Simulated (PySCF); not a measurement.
# CHFO (SMILES O=CF) at r2SCAN/def2-TZVPP

What is the vertical singlet–triplet gap of CHFO at r2SCAN/def2-TZVPP? Input form: a Python script.

The results are computed with PySCF 2.14.0.

1 further run of the same task is left out (set aside as unsound or not needed).

**Experimental background.**

From NIST CCCBDB, for the gas: dipole moment 2.02 D.

How close the calculation comes is told below.

### 1 Starting point

CHFO: 4 atoms, total charge 0, spin state singlet. SMILES: `O=CF`. The shape is that of a PBE0-D4/def2-TZVP optimisation.

Bond lengths: O1–C2 1.174 Å, C2–F3 1.336 Å, C2–H4 1.097 Å. Angles: O1–C2–F3 122.9°, O1–C2–H4 127.8°, F3–C2–H4 109.3°.

### 2 The energy at r2SCAN/def2-TZVPP

job.py

```python
from pyscf import gto, dft

mol = gto.M(
    atom='''
O     -1.680609     0.380175     1.564202
C     -0.087683     0.127594     0.040856
F      1.105868    -2.063222    -0.343590
H      0.662425     1.555471    -1.261487
''',
    max_memory=1860,
    unit='bohr',
    basis='def2-tzvpp',
    verbose=4,
)

mf = dft.RKS(mol, xc='r2scan')
mf.conv_tol = 1e-10
mf.grids.level = 5
mf.kernel()
if not mf.converged:
    mf = mf.newton().run(mf.mo_coeff, mf.mo_occ)

e_final = mf.e_tot
print('E(%s) = %.9f' % ('R2SCAN', e_final))
```

Launch:

```
$ OMP_NUM_THREADS=1 python job.py
```

The log of the run:

```text
PySCF version 2.14.0

[INPUT] num. atoms = 4
[INPUT] num. electrons = 24
[INPUT] charge = 0
[INPUT] spin (= nelec alpha-beta = 2S) = 0
[INPUT] symmetry False subgroup None
[INPUT] Mole.unit = bohr
[INPUT] Symbol           X                Y                Z      unit          X                Y                Z       unit  Magmom
[INPUT]  1 O     -0.889339983267   0.201179946162   0.827740051675 AA   -1.680609000000   0.380175000000   1.564202000000 Bohr   0.0
[INPUT]  2 C     -0.046399845385   0.067519837050   0.021620064129 AA   -0.087683000000   0.127594000000   0.040856000000 Bohr   0.0
[INPUT]  3 F      0.585200143886  -1.091810063469  -0.181819997900 AA    1.105868000000  -2.063222000000  -0.343590000000 Bohr   0.0
[INPUT]  4 H      0.350540213944   0.823119805447  -0.667550172272 AA    0.662425000000   1.555471000000  -1.261487000000 Bohr   0.0

[... 63 lines left out ...]
converged SCF energy = -213.765488857718
E(R2SCAN) = -213.765488858
```

It took 27 s on 1 thread of Arm Neoverse V1, shared host; peak memory 0.59 GiB.

### 3 The triplet

run.py

```python
from pyscf import gto, dft

system = gto.M(
    atom='O -0.889340 0.201180 0.827740; C -0.046400 0.067520 0.021620; F 0.585200 -1.091810 -0.181820; H 0.350540 0.823120 -0.667550',
    verbose=4,
    charge=0,
    max_memory=1860,
    basis='def2-tzvpp',
    spin=2,
)

mf = dft.UKS(system, xc='r2scan')
mf.grids.level = 5
mf.conv_tol = 1e-10
mf.kernel()
if not mf.converged:
    mf = mf.newton().run(mf.mo_coeff, mf.mo_occ)

energy = mf.e_tot
print('E = %.10f Eh' % energy)
```

Launch:

```
$ OMP_NUM_THREADS=1 python run.py
```

The log of the run:

```text
PySCF version 2.14.0

[INPUT] num. atoms = 4
[INPUT] num. electrons = 24
[INPUT] charge = 0
[INPUT] spin (= nelec alpha-beta = 2S) = 2
[INPUT] symmetry False subgroup None
[INPUT] Mole.unit = angstrom
[INPUT] Symbol           X                Y                Z      unit          X                Y                Z       unit  Magmom
[INPUT]  1 O     -0.889340000000   0.201180000000   0.827740000000 AA   -1.680609031621   0.380175101740   1.564201902347 Bohr   0.0
[INPUT]  2 C     -0.046400000000   0.067520000000   0.021620000000 AA   -0.087683292180   0.127594307931   0.040855878813 Bohr   0.0
[INPUT]  3 F      0.585200000000  -1.091810000000  -0.181820000000 AA    1.105867728095  -2.063221880061  -0.343590003968 Bohr   0.0
[INPUT]  4 H      0.350540000000   0.823120000000  -0.667550000000 AA    0.662424595705   1.555471367652  -1.261486674453 Bohr   0.0

[... 44 lines left out ...]
[... the frontier-level lines of each cycle are left out ...]
[... 11 lines left out ...]
[... 11 lines left out ...]
[... 11 lines left out ...]
[... 11 lines left out ...]
[... 5 lines left out ...]

cycle= 10 E= -213.571599529132  delta_E= -6.11e-09  |g|= 2.29e-05  |ddm|= 0.000106


cycle= 11 E= -213.571599529471  delta_E= -3.4e-10  |g|= 1.76e-05  |ddm|= 3.81e-05


cycle= 12 E= -213.571599529569  delta_E= -9.79e-11  |g|= 8.06e-06  |ddm|= 1.33e-05


Extra cycle  E= -213.571599529532  delta_E= 3.68e-11  |g|= 1.29e-05  |ddm|= 9.89e-06
converged SCF energy = -213.571599529532  <S^2> = 2.0086238  2S+1 = 3.0057437
E = -213.5715995295 Eh
```

Wall time 74 s (1 thread of Arm Neoverse V1, shared host); peak memory 0.61 GiB.

### 4 Summary of results

At r2SCAN/def2-TZVPP:

| quantity | value |
| --- | --- |
| singlet: total energy | -213.76549 Eh |
| singlet: dipole moment | 2.04 D |
| singlet: HOMO energy | -8.15 eV |
| singlet: LUMO energy | -1.83 eV |
| singlet: HOMO–LUMO gap | 6.32 eV |
| triplet: total energy | -213.57160 Eh |
| triplet: dipole moment | 1.15 D |
| triplet: HOMO energy (highest over α and β) | -2.92 eV |
| triplet: ⟨S²⟩ | 2.009 |
| vertical energy of the triplet above the singlet | 5.276 eV |

In words: At this shape the triplet lies 5.28 eV (509 kJ/mol) above the singlet. At r2SCAN/def2-TZVPP: The measured dipole moment is 2.02 D (NIST CCCBDB); the computed value is 0.02 D (0.8 %) too high.
